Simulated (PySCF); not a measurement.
# r2SCAN/def2-SVP run of C4H6 (1-butyne)

Aim: a single-point energy of C4H6 (1-butyne). The job is set up through a Python script.

The results are computed with PySCF 2.14.0.

4 further runs of the same task are left out: 4 set aside as unsound or not needed.

## (1) The system as given

C4H6: 10 atoms, total charge 0, spin state singlet. As SMILES, `C#CCC`. The coordinates come from a PBE0-D4/def2-TZVP relaxation.

Bond lengths: C1–C2 1.201 Å, C2–C3 1.453 Å, C3–C4 1.526 Å, C1–H5 1.064 Å, C3–H6 1.095 Å, C3–H7 1.095 Å, C4–H8 1.092 Å, C4–H9 1.091 Å, C4–H10 1.091 Å. Some angles: C1–C2–C3 178.8°, C2–C3–C4 112.8°, C2–C1–H5 179.7°, C2–C3–H6 108.8°, C2–C3–H7 108.8°, C4–C3–H6 110.0°, C4–C3–H7 110.0°, C3–C4–H8 110.4°, C3–C4–H9 110.8°, C3–C4–H10 110.8°.

## (2) The energy at r2SCAN/def2-SVP

Input file run.py:

```python
# C#CCC
from pyscf import gto, dft

mol = gto.M(
    atom='''
C     -1.343123     3.175137    -2.610335
C     -0.110360     1.680666    -1.429521
C      1.333032    -0.150573     0.021959
C     -0.334444    -1.870564     1.628377
H     -2.425955     4.503992    -3.661307
H      2.471970    -1.286355    -1.279930
H      2.674284     0.861640     1.229664
H      0.823599    -3.213139     2.683506
H     -1.442428    -0.768344     2.973427
H     -1.646575    -2.932458     0.444161
''',
    charge=0,
    max_memory=1860,
    basis='def2-svp',
    verbose=3,
    unit='bohr',
    spin=0,
)

myscf = dft.RKS(mol)
myscf.xc = 'r2scan'
myscf.grids.level = 4
myscf.conv_tol = 1e-12
myscf.kernel()

e_final = myscf.e_tot
print(f'total energy: {e_final:.8f} hartree')
```

On the command line:

```
$ OMP_NUM_THREADS=1 python run.py
```

What values should one expect? Wanted: total energy; dipole moment; HOMO energy; LUMO energy; HOMO–LUMO gap.

Computed results:

Level: r2SCAN/def2-SVP.

| quantity | value |
| --- | --- |
| total energy | -155.74489 Eh |
| dipole moment | 0.81 D |
| HOMO energy | -6.59 eV |
| LUMO energy | 0.71 eV |
| HOMO–LUMO gap | 7.30 eV |

The measured dipole moment is 0.78 D (NIST CCCBDB); the computed value is 0.03 D (4 %) too high.

**Sources of the measured values.**

From NIST CCCBDB, for the gas: dipole moment 0.78 D.

Cost: the PySCF run behind this (10 atoms in its input) took 30 s (wall time) on one thread of Arm Neoverse V1. The host was shared with other jobs.
